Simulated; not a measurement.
Question: CsBr (CsCl type, space group No. 221) is relaxed with plane-wave PAW PBE. What lattice parameters of the conventional cell result?

Answer: a = 4.390 Å.

Question: Is it a metal or does it have a gap at this level?

Answer: A gap of 4.25 eV.

Measured, for comparison: gap (eV) 7.30 [temperature not stated; as given in arXiv:cond-mat/9809176] against 4.25 (no spin–orbit coupling). The calculation is for a static lattice.

Space group Pm-3m (CsCl type). The PBE relaxation kept the symmetry of its start. Scalar-relativistic: spin–orbit coupling is off unless named, which matters more the heavier the elements.

Potentials: the later of the program's two PAW sets.
